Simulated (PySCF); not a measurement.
# H3Si(SH): NMR shifts at several levels of theory

Aim: compute the NMR shifts of H3Si(SH) (`[SiH3]S`) at several levels, and see how far they spread and what each costs.

Programs: PySCF 2.14.0, with density-fitted response routines of our own. Each step states its level of theory. These are calculated values for one molecule in the gas phase, unless marked as measured. Atoms are numbered from 0 throughout.

**What was measured.**

From U. Herzog, Habilitationsschrift, TU Bergakademie Freiberg, 2002/2003, for a solution: 29Si shift of Si0 against TMS -54.15 ppm.

The results are compared with them further down.

## Step 1: The molecule as given

6 atoms, charge 0, multiplicity 1; geometry from: GFN2-xTB. The atoms were then displaced at random by about 0.03 Å, so the start is not that level's minimum.

Bonds of the start (Å): Si0–S1 2.10, Si0–H2 1.41, Si0–H3 1.50, Si0–H4 1.46, S1–H5 1.30.

## Step 2: Optimising the geometry at PBE0-D3(BJ)/def2-SVP

Job settings and geometry (Å):

```
{"job": {"xc": "PBE0", "basis": "def2-SVP", "d3": "d3bj", "grid": 1, "shake": 0.03, "kind": "geom"}, "charge": 0, "multiplicity": 1}
Si    -0.519400    -0.084670     0.017310
S      1.383990     0.771090    -0.233450
H     -0.741880    -0.560070     1.326350
H     -1.321130     1.162590    -0.215930
H     -0.780480    -1.061830    -1.036110
H      2.048270    -0.319140     0.029410
```

Launch:

```console
$ OMP_NUM_THREADS=1 python probes_run.py task.json out
```

The driver reads the jobs from task.json and runs them one after another.

Log:

```text
step   0  E = -689.61492814  max force = 0.030245
step   1  E = -689.62158200  max force = 0.003857
step   2  E = -689.62176940  max force = 0.001179
step   3  E = -689.62180075  max force = 0.000126
step   4  E = -689.62180223  max force = 0.000104
optimisation converged
```

Run time: 3.6 s. Hardware: 1 thread of INTEL XEON PLATINUM 8581C at 2.10GHz, shared host; peak memory 0.26 GiB.

Along the way:

| step | energy from step 0 (eV) | largest force component (eV/Å) |
| --- | --- | --- |
| 0 | 0.0000 | 1.5553 |
| 1 | -0.1811 | 0.1983 |
| 2 | -0.1862 | 0.0606 |
| 3 | -0.1870 | 0.0065 |
| 4 | -0.1871 | 0.0053 |

Distances of close pairs at the start and the end, largest changes first:

| bond | before (Å) | after (Å) | change (Å) |
| --- | --- | --- | --- |
| Si0–H2 | 1.410 | 1.494 | +0.083 |
| S1–H5 | 1.303 | 1.351 | +0.048 |
| Si0–S1 | 2.102 | 2.148 | +0.046 |
| Si0–H4 | 1.460 | 1.494 | +0.033 |
| Si0–H3 | 1.501 | 1.490 | -0.011 |

The next job starts from the end point, and lists it.

| at the end point | value |
| --- | --- |
| point group (found at 0.08 Å tolerance) | Cs |
| rotational constants (GHz, main isotopes) | 65.381, 6.232, 6.096 |
| dipole moment (D) | 1.21 |

## Step 3: Shielding tensors: PBE0/cc-pVDZ

Job settings and geometry (Å):

```
{"job": {"kind": "nmr", "xc": "PBE0", "basis": "cc-pVDZ", "pop": true}, "charge": 0, "multiplicity": 1}
Si    -0.516803    -0.010222    -0.014295
S      1.463780     0.798699    -0.210054
H     -0.747954    -0.586974     1.343872
H     -1.427519     1.148338    -0.233132
H     -0.793821    -1.068672    -1.031030
H      2.091688    -0.373198     0.032219
```

Method: GIAO PBE0/cc-pVDZ NMR shielding, non-relativistic, gas phase.

Log:

```text
coarse grid: 5728 points
cycle   1  E = -689.8128901937  dE = -9.547e-02  |g| = 1.939e-01  |ddm| = 3.923e+00
cycle   2  E = -689.8133145115  dE = -4.243e-04  |g| = 1.935e-01  |ddm| = 1.001e+00
cycle   3  E = -689.8259239775  dE = -1.261e-02  |g| = 1.177e-02  |ddm| = 4.947e-01
cycle   4  E = -689.8259781527  dE = -5.418e-05  |g| = 4.174e-03  |ddm| = 4.250e-02
cycle   5  E = -689.8259849213  dE = -6.769e-06  |g| = 1.124e-03  |ddm| = 1.076e-02
final grid: 45160 points
cycle   6  E = -689.8351164415  dE = -2.591e-06  |g| = 3.132e-03  |ddm| = 2.696e-02
cycle   7  E = -689.8351163702  dE =  7.125e-08  |g| = 3.130e-03  |ddm| = 1.590e-02
cycle   8  E = -689.8351195858  dE = -3.216e-06  |g| = 1.442e-04  |ddm| = 7.977e-03
cycle   9  E = -689.8351195936  dE = -7.856e-09  |g| = 2.645e-05  |ddm| = 4.148e-04
cycle  10  E = -689.8351195939  dE = -2.490e-10  |g| = 6.283e-06  |ddm| = 7.308e-05
converged SCF energy = -689.8351195939

GIAO shielding tensors (ppm)
atom      isotropic    diamagn.    paramagn.     s11        s22        s33       span
  0 Si     463.923     880.652    -416.729    419.266    463.661    508.843     89.577
  1 S      809.084    1056.583    -247.499    693.821    764.036    969.394    275.574
  2 H       26.610      28.902      -2.292     22.755     24.646     32.429      9.673
  3 H       26.798      28.624      -1.825     23.636     24.624     32.136      8.500
  4 H       26.612      28.865      -2.252     22.764     24.639     32.434      9.670
  5 H       31.611      29.674       1.937     23.635     28.026     43.172     19.537
```

It took 2.1 s on 1 thread of INTEL XEON PLATINUM 8581C at 2.10GHz, shared host; peak memory 0.3 GiB.

The references, computed at this level on geometries of the same kind, shield at (ppm): 1H TMS 31.29, 29Si TMS 418.6, 33S CS2 549. Their shielding less the atom's gives the shift. The references are single molecules in the gas phase. Atoms listed in one row are averaged.

| atoms | environment | σ (ppm) | δ (ppm) | measured |
| --- | --- | --- | --- | --- |
| H2, H3, H4 | hydrogen on a silicon bonded to S | 26.67 | 4.62 | – |
| H5 | hydrogen on a sulfur bonded to Si | 31.61 | -0.32 | – |
| Si0 | silicon bonded to S, 3 H | 463.9 | -45.3 | -54.1 |
| S1 | sulfur bonded to Si, H | 809 | -260 | – |

Measured data from: solution; U. Herzog, Habilitationsschrift, TU Bergakademie Freiberg, 2002/2003, against TMS.

The run also stored atomic charges by several schemes (e):

| atoms | Mulliken | IAO | Hirshfeld | ESP fit |
| --- | --- | --- | --- | --- |
| Si0 | 0.21 | 0.51 | 0.28 | 0.15 |
| S1 | -0.24 | -0.30 | -0.13 | -0.29 |

Mayer bond orders: Si0–S1 1.14.

## Step 4: NMR shieldings: PBE0/cc-pVTZ

Settings changed since step 3:

```diff
@@ -1,2 +1,2 @@
-{"job": {"kind": "nmr", "xc": "PBE0", "basis": "cc-pVDZ", "pop": true}, "charge": 0, "multiplicity": 1}
+{"job": {"kind": "nmr", "xc": "PBE0", "basis": "cc-pVTZ", "pop": true}, "charge": 0, "multiplicity": 1}
 Si    -0.516803    -0.010222    -0.014295
```

Method: GIAO PBE0/cc-pVTZ NMR shielding, non-relativistic, gas phase.

Log:

```text
coarse grid: 5728 points
cycle   1  E = -689.8459849889  dE = -1.208e-01  |g| = 2.018e-01  |ddm| = 3.981e+00
cycle   2  E = -689.8461028157  dE = -1.178e-04  |g| = 2.021e-01  |ddm| = 7.857e-01
cycle   3  E = -689.8581095941  dE = -1.201e-02  |g| = 2.003e-02  |ddm| = 3.599e-01
cycle   4  E = -689.8582147114  dE = -1.051e-04  |g| = 4.346e-03  |ddm| = 3.741e-02
cycle   5  E = -689.8582202528  dE = -5.541e-06  |g| = 1.937e-03  |ddm| = 9.804e-03
final grid: 45160 points
cycle   6  E = -689.8686414490  dE = -1.072e-05  |g| = 4.464e-03  |ddm| = 3.089e-02
cycle   7  E = -689.8686415186  dE = -6.966e-08  |g| = 4.104e-03  |ddm| = 1.288e-02
cycle   8  E = -689.8686460931  dE = -4.575e-06  |g| = 2.932e-04  |ddm| = 6.889e-03
cycle   9  E = -689.8686461227  dE = -2.951e-08  |g| = 6.744e-05  |ddm| = 5.370e-04
cycle  10  E = -689.8686461241  dE = -1.432e-09  |g| = 1.407e-05  |ddm| = 1.217e-04
cycle  11  E = -689.8686461241  dE = -5.957e-11  |g| = 4.752e-06  |ddm| = 2.574e-05
converged SCF energy = -689.8686461241

GIAO shielding tensors (ppm)
atom      isotropic    diamagn.    paramagn.     s11        s22        s33       span
  0 Si     411.905     883.447    -471.542    365.063    408.507    462.146     97.083
  1 S      784.412    1056.900    -272.489    670.299    734.918    948.018    277.719
  2 H       26.476      28.797      -2.321     22.764     24.567     32.097      9.332
  3 H       26.699      28.480      -1.781     23.707     24.579     31.811      8.103
  4 H       26.481      28.759      -2.279     22.777     24.561     32.104      9.327
  5 H       31.383      29.994       1.389     23.662     27.685     42.800     19.138
```

It took 4.9 s on 1 thread of INTEL XEON PLATINUM 8581C at 2.10GHz, shared host; peak memory 0.44 GiB.

Key values: δ Si0 -51.9, S1 -260, H2 4.74, H5 -0.09 ppm (means over like atoms).

## Step 5: Shielding tensors: PBE0/aug-cc-pVDZ

Settings changed since step 4:

```diff
@@ -1,2 +1,2 @@
-{"job": {"kind": "nmr", "xc": "PBE0", "basis": "cc-pVTZ", "pop": true}, "charge": 0, "multiplicity": 1}
+{"job": {"kind": "nmr", "xc": "PBE0", "basis": "aug-cc-pVDZ", "pop": true}, "charge": 0, "multiplicity": 1}
 Si    -0.516803    -0.010222    -0.014295
```

Level: GIAO PBE0/aug-cc-pVDZ NMR shielding, non-relativistic, gas phase.

Log:

```text
coarse grid: 5728 points
cycle   1  E = -689.8184051856  dE = -9.612e-02  |g| = 1.845e-01  |ddm| = 4.227e+00
cycle   2  E = -689.8177896116  dE =  6.156e-04  |g| = 1.921e-01  |ddm| = 9.307e-01
cycle   3  E = -689.8302723972  dE = -1.248e-02  |g| = 1.245e-02  |ddm| = 4.582e-01
cycle   4  E = -689.8303350712  dE = -6.267e-05  |g| = 3.084e-03  |ddm| = 5.007e-02
cycle   5  E = -689.8303388081  dE = -3.737e-06  |g| = 1.163e-03  |ddm| = 9.052e-03
final grid: 45160 points
cycle   6  E = -689.8394897862  dE = -3.602e-06  |g| = 3.073e-03  |ddm| = 5.200e-02
cycle   7  E = -689.8394894437  dE =  3.424e-07  |g| = 3.184e-03  |ddm| = 1.481e-02
cycle   8  E = -689.8394927782  dE = -3.334e-06  |g| = 1.651e-04  |ddm| = 7.631e-03
cycle   9  E = -689.8394927889  dE = -1.070e-08  |g| = 3.216e-05  |ddm| = 4.006e-04
cycle  10  E = -689.8394927893  dE = -3.656e-10  |g| = 8.008e-06  |ddm| = 9.524e-05
converged SCF energy = -689.8394927893

GIAO shielding tensors (ppm)
atom      isotropic    diamagn.    paramagn.     s11        s22        s33       span
  0 Si     476.720     892.943    -416.223    436.276    469.792    524.092     87.816
  1 S      808.782    1054.569    -245.786    707.268    759.795    959.284    252.016
  2 H       26.427      28.385      -1.958     22.570     24.485     32.227      9.657
  3 H       26.699      28.411      -1.712     23.595     24.593     31.909      8.314
  4 H       26.431      28.344      -1.913     22.582     24.476     32.236      9.655
  5 H       31.608      31.434       0.174     23.853     28.126     42.844     18.992
```

Run time: 3.5 s. Hardware: 1 thread of INTEL XEON PLATINUM 8581C at 2.10GHz, shared host; peak memory 0.44 GiB.

Key values: δ Si0 -60.0, S1 -251, H2 4.88, H5 -0.21 ppm (means over like atoms).

## Step 6: NMR shieldings: PBE0/IGLO-III

Settings changed since step 5:

```diff
@@ -1,2 +1,2 @@
-{"job": {"kind": "nmr", "xc": "PBE0", "basis": "aug-cc-pVDZ", "pop": true}, "charge": 0, "multiplicity": 1}
+{"job": {"kind": "nmr", "xc": "PBE0", "basis": "IGLO-III", "pop": true}, "charge": 0, "multiplicity": 1}
 Si    -0.516803    -0.010222    -0.014295
```

Method: GIAO PBE0/IGLO-III NMR shielding, non-relativistic, gas phase.

Log:

```text
coarse grid: 5728 points
cycle   1  E = -689.8384602767  dE = -1.736e-01  |g| = 2.494e-01  |ddm| = 1.741e+00
cycle   2  E = -689.8394084070  dE = -9.481e-04  |g| = 2.010e-01  |ddm| = 4.009e-01
cycle   3  E = -689.8498567347  dE = -1.045e-02  |g| = 5.056e-02  |ddm| = 2.288e-01
cycle   4  E = -689.8503733868  dE = -5.167e-04  |g| = 4.552e-03  |ddm| = 3.965e-02
cycle   5  E = -689.8503764434  dE = -3.057e-06  |g| = 2.408e-03  |ddm| = 5.384e-03
final grid: 45160 points
cycle   6  E = -689.8573985469  dE = -2.713e-05  |g| = 5.556e-03  |ddm| = 1.435e-02
cycle   7  E = -689.8573990186  dE = -4.717e-07  |g| = 4.290e-03  |ddm| = 6.897e-03
cycle   8  E = -689.8574023045  dE = -3.286e-06  |g| = 4.783e-04  |ddm| = 3.730e-03
cycle   9  E = -689.8574023701  dE = -6.563e-08  |g| = 1.077e-04  |ddm| = 5.063e-04
cycle  10  E = -689.8574023731  dE = -2.921e-09  |g| = 2.841e-05  |ddm| = 8.866e-05
cycle  11  E = -689.8574023733  dE = -1.944e-10  |g| = 4.113e-06  |ddm| = 2.194e-05
converged SCF energy = -689.8574023733

GIAO shielding tensors (ppm)
atom      isotropic    diamagn.    paramagn.     s11        s22        s33       span
  0 Si     403.787     883.343    -479.557    355.920    402.476    452.964     97.044
  1 S      769.871    1058.312    -288.440    653.436    716.502    939.676    286.239
  2 H       26.449      28.534      -2.085     22.802     24.541     32.004      9.202
  3 H       26.702      28.174      -1.472     23.786     24.640     31.681      7.894
  4 H       26.455      28.511      -2.057     22.816     24.536     32.012      9.196
  5 H       31.449      31.708      -0.259     23.777     27.763     42.806     19.029
```

Wall time 4.3 s (1 thread of INTEL XEON PLATINUM 8581C at 2.10GHz, shared host); peak memory 0.44 GiB.

In short: δ Si0 -58.4, S1 -251, H2 4.84, H5 -0.07 ppm (means over like atoms).

## Step 7: NMR shieldings: PBE0/pcSseg-0

Settings changed since step 6:

```diff
@@ -1,2 +1,2 @@
-{"job": {"kind": "nmr", "xc": "PBE0", "basis": "IGLO-III", "pop": true}, "charge": 0, "multiplicity": 1}
+{"job": {"kind": "nmr", "xc": "PBE0", "basis": "pcSseg-0", "pop": true}, "charge": 0, "multiplicity": 1}
 Si    -0.516803    -0.010222    -0.014295
```

Method: GIAO PBE0/pcSseg-0 NMR shielding, non-relativistic, gas phase.

Log:

```text
coarse grid: 5728 points
cycle   1  E = -688.9029832632  dE = -1.290e-01  |g| = 2.374e-01  |ddm| = 2.168e+00
cycle   2  E = -688.9049230023  dE = -1.940e-03  |g| = 2.469e-01  |ddm| = 8.901e-01
cycle   3  E = -688.9253497343  dE = -2.043e-02  |g| = 1.729e-02  |ddm| = 4.672e-01
cycle   4  E = -688.9254463999  dE = -9.667e-05  |g| = 3.172e-03  |ddm| = 3.781e-02
cycle   5  E = -688.9254496445  dE = -3.245e-06  |g| = 5.755e-04  |ddm| = 7.100e-03
final grid: 45160 points
cycle   6  E = -688.9971215317  dE = -3.374e-06  |g| = 2.919e-03  |ddm| = 1.449e-02
cycle   7  E = -688.9971212666  dE =  2.651e-07  |g| = 2.947e-03  |ddm| = 9.900e-03
cycle   8  E = -688.9971239616  dE = -2.695e-06  |g| = 8.231e-05  |ddm| = 5.326e-03
cycle   9  E = -688.9971239645  dE = -2.937e-09  |g| = 1.056e-05  |ddm| = 1.952e-04
cycle  10  E = -688.9971239645  dE = -4.411e-11  |g| = 2.564e-06  |ddm| = 2.176e-05
converged SCF energy = -688.9971239645

GIAO shielding tensors (ppm)
atom      isotropic    diamagn.    paramagn.     s11        s22        s33       span
  0 Si     432.701     879.716    -447.015    366.662    419.770    511.672    145.010
  1 S      859.171    1055.777    -196.606    692.187    818.185   1067.141    374.954
  2 H       28.234      28.723      -0.489     24.050     26.358     34.295     10.245
  3 H       28.287      28.680      -0.393     24.501     26.262     34.098      9.597
  4 H       28.232      28.704      -0.471     24.060     26.349     34.288     10.228
  5 H       33.703      30.029       3.674     25.728     29.948     45.432     19.705
```

Run time: 1.1 s. Hardware: 1 thread of INTEL XEON PLATINUM 8581C at 2.10GHz, shared host; peak memory 0.44 GiB.

In short: δ Si0 -84.2, S1 -344, H2 4.58, H5 -0.87 ppm (means over like atoms).

## Step 8: Shielding tensors: PBE0/pcSseg-3

Settings changed since step 7:

```diff
@@ -1,2 +1,2 @@
-{"job": {"kind": "nmr", "xc": "PBE0", "basis": "pcSseg-0", "pop": true}, "charge": 0, "multiplicity": 1}
+{"job": {"kind": "nmr", "xc": "PBE0", "basis": "pcSseg-3", "pop": true}, "charge": 0, "multiplicity": 1}
 Si    -0.516803    -0.010222    -0.014295
```

Method: GIAO PBE0/pcSseg-3 NMR shielding, non-relativistic, gas phase.

Log:

```text
coarse grid: 5728 points
cycle   1  E = -689.8684292973  dE = -1.308e-01  |g| = 2.109e-01  |ddm| = 1.427e+00
cycle   2  E = -689.8686401192  dE = -2.108e-04  |g| = 2.064e-01  |ddm| = 3.677e-01
cycle   3  E = -689.8801749560  dE = -1.153e-02  |g| = 3.075e-02  |ddm| = 1.910e-01
cycle   4  E = -689.8803327986  dE = -1.578e-04  |g| = 4.426e-03  |ddm| = 2.169e-02
cycle   5  E = -689.8803357950  dE = -2.996e-06  |g| = 2.573e-03  |ddm| = 5.379e-03
final grid: 45160 points
cycle   6  E = -689.8854686807  dE = -3.079e-05  |g| = 4.834e-03  |ddm| = 3.291e-02
cycle   7  E = -689.8854687929  dE = -1.122e-07  |g| = 4.356e-03  |ddm| = 5.765e-03
cycle   8  E = -689.8854726949  dE = -3.902e-06  |g| = 3.406e-04  |ddm| = 3.044e-03
cycle   9  E = -689.8854727250  dE = -3.015e-08  |g| = 1.023e-04  |ddm| = 3.198e-04
cycle  10  E = -689.8854727275  dE = -2.466e-09  |g| = 2.595e-05  |ddm| = 7.148e-05
cycle  11  E = -689.8854727276  dE = -1.407e-10  |g| = 3.708e-06  |ddm| = 1.643e-05
converged SCF energy = -689.8854727276

GIAO shielding tensors (ppm)
atom      isotropic    diamagn.    paramagn.     s11        s22        s33       span
  0 Si     394.475     878.923    -484.448    346.069    392.845    444.511     98.442
  1 S      762.828    1056.744    -293.915    644.663    708.285    935.537    290.874
  2 H       26.326      28.556      -2.230     22.679     24.467     31.833      9.154
  3 H       26.529      28.351      -1.822     23.627     24.458     31.503      7.876
  4 H       26.332      28.517      -2.185     22.692     24.462     31.841      9.149
  5 H       31.135      29.549       1.587     23.476     27.427     42.502     19.026
```

Run time: 18 s. Hardware: 1 thread of INTEL XEON PLATINUM 8581C at 2.10GHz, shared host; peak memory 0.89 GiB.

In short: δ Si0 -56.5, S1 -259, H2 4.78, H5 0.04 ppm (means over like atoms).

## Step 9: Comparing the runs: NMR shifts

Shifts (ppm), means over like atoms, with basis size and wall time:

| run | H2 | H5 | Si0 | S1 | functions | time |
| --- | --- | --- | --- | --- | --- | --- |
| PBE0/cc-pVDZ | 4.62 | -0.32 | -45.3 | -260 | 56 | 2.1 s |
| PBE0/cc-pVTZ | 4.74 | -0.09 | -51.9 | -260 | 124 | 4.9 s |
| PBE0/aug-cc-pVDZ | 4.88 | -0.21 | -60.0 | -251 | 90 | 3.5 s |
| PBE0/IGLO-III | 4.84 | -0.07 | -58.4 | -251 | 128 | 4.3 s |
| PBE0/pcSseg-0 | 4.58 | -0.87 | -84.2 | -344 | 34 | 1.1 s |
| PBE0/pcSseg-3 | 4.78 | 0.04 | -56.5 | -259 | 284 | 18 s |
| measured | – | – | -54.1 | – | – | – |

Measured: solution; U. Herzog, Habilitationsschrift, TU Bergakademie Freiberg, 2002/2003.

## Step 10: Outcome

| quantity | value |
| --- | --- |
| point group | Cs |
| rotational constants (main isotopes) | 65.38, 6.23, 6.10 GHz |
| 1H shifts against TMS (PBE0/cc-pVDZ, means over atoms taken as alike) | 4.62, -0.32 ppm |
| 29Si shifts against TMS (PBE0/cc-pVDZ) | -45.3 ppm |
| 33S shifts against CS2 (PBE0/cc-pVDZ) | -260 ppm |
| measured, and computed on the same scale | Si0 δ -54.1, -45.3 ppm |
| range of the shift of S1 | -344 to -251 ppm |

**Reading.** Single values in the summary come from the first run of each kind that ended normally (PBE0/cc-pVDZ), which need not be the best level. The start was shaken at random, so part of the energy gained undoes that. The optimisation took 4 steps and gained 0.187 eV; among the close pairs (by a distance rule), Si0–H2 changed most, from 1.410 to 1.494 Å. No frequency check was run at this level, so the end point may be a saddle. At PBE0/cc-pVDZ: The largest span, 276 ppm, is at S1, where the paramagnetic term is -247 ppm. The one measured 29Si shift is missed by +8.8 ppm (computed less measured, unscaled). Vibration, temperature and solvent are missing from the calculation, so part of the miss against the measured shifts is not the functional's. Across the 6 runs the shift of S1 moves most, between -344 (PBE0/pcSseg-0) and -251 ppm (PBE0/aug-cc-pVDZ). Part of that comes from the computed reference. For the one measured 29Si shift, PBE0/cc-pVTZ misses least (2.2 ppm, 4.9 s) and PBE0/pcSseg-0 most (30.0 ppm, 1.1 s). One molecule ranks no method: errors cancel, and vibration and temperature are missing from all runs.

Hardware used for the timed runs behind this: one thread of Intel Xeon Platinum 8581C. The machines were shared with other jobs.
